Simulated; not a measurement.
## Interface stability: competition for nitrogen

At an interface, nitrogen moves towards the element that binds it most strongly. Formation energy per nitrogen atom ranks the binary nitrides, and the reference for it cancels in every difference.

The reference row is β-Si3N4. Reaction per N atom: the row's nitride plus the reference's other element gives the reference nitride plus the row's element.

Data:

Methods, by column (unnamed code with an older set of its potentials): ΔH_f: r²SCAN, 0 K, against the elements in the same set-up, no fitted corrections; the partner's electronegativity: pymatgen's element table.

Working rules: energy per N = ΔH_f × atoms per N; reaction energy = reference − row (positive: the row is not reduced).

```csv
crystal,ΔH_f (eV/atom),atoms per N,electronegativity of the partner (Pauling),measured ΔH_f (eV/atom),energy per N (eV),reaction energy (eV)
"β-Si3N4, reference",−1.271,1.750,1.90,–,−2.224,0.00
HfN (rock salt),−1.868,2.000,1.30,−1.94,−3.736,1.51
TiN (rock salt),−1.930,2.000,1.54,–,−3.860,1.64
YN (rock salt),−1.970,2.000,1.22,−1.55,−3.940,1.72
```

Spin–orbit coupling is left out unless named. ΔH_f counts from the lowest computed solid of each element, oxygen or nitrogen as a molecular crystal: Hf (P6_3/mmc), N (Pa-3), Si (Fd-3m), Ti (P6/mmm), Y (P6_3/mmc).

Worked example:

The steps for YN:

1. energy per N: −1.970 × 2.000 = −3.940 eV
2. reaction energy: (−2.224) − (−3.940) = 1.72 eV

Result:

By reaction energy (most stable first): YN (1.72 ± 0.084) ≈ TiN (1.64 ± 0.084), HfN (1.51 ± 0.084), β-Si3N4 (0.00 ± 0.074). The ± follows from allowances picked for this note (ΔH_f 0.04 eV/atom, 0.025 eV on the figure itself), carried to first order and added in quadrature, each row's own inputs moving alone; ≈ joins neighbours closer than their two ± added in quadrature. 3 of the 3 others clearly beat the reference on this figure.

Not reduced by the reference's element: HfN, TiN, YN (the elements of such rows can in turn scavenge nitrogen from β-Si3N4). Reduced: none.

ΔH_f, computed minus measured: HfN +0.07 eV/atom, YN −0.42 eV/atom. The miss passes 2.5 times the allowance (10 % at least for gaps, and where none is set) for YN; the cause may lie in the method, in the phase or state computed, or in the measured entry. By the measured values HfN (−1.94 eV/atom) binds nitrogen more strongly than YN (−1.55 eV/atom), the reverse of the computed order.

Caveats:

Lower nitrides of the row's element, ternary and intermetallic products and entropy are ignored and can undo a positive result. Uncorrected formation energies carry the functional's error for the molecule, which cancels in the reaction energy. Phases over 50 meV/atom above the lowest one at hand were not drawn (by r²SCAN where it compared them, else by the largest value; a layered or molecular lowest phase counts only with a dispersion term); other phases could lie lower still. Rows are perfect crystals in the structures named, stable or not; films, defects and interfaces will differ. The rows are a sample and no shortlist: familiar crystals first, some related and some not, whatever their agreement with measurement; tables with many equal figures were not kept. Limits of the draw: ΔH_f under −0.1 eV/atom; for ΔH_f, runs without a dispersion term, no Mn, and elements whose lowest cell is their usual one, save Ti, whose lowest computed cell is the ω phase (P6/mmm) and not the usual hcp. As a rule kept out of such tables: 4f compounds, open-shell compounds run without a Hubbard term, cells found unstable in the tests at hand, cells close to a higher symmetry, and runs set to a pressure or over 12 % in volume from the crystal's fullest run. A dash marks a value that is not given here.

A measured value of the kinds listed is shown where the reference table holds a checked lead value of that kind for the structure, not marked there as doubtful, approximate or recalled, whatever its agreement with ours; values from the Materials Project, the COD, web pages and sources after 2024 are not used, and direct gaps only where our runs find the gap direct. Sources of the measured entries: HfN ΔH_f (room temperature; 298 K), YN ΔH_f (room temperature; 298 K), as given in Friedrich et al. 2024, arXiv:2310.18187. Differences from them hold thermal and zero-point effects unless the basis says static lattice.
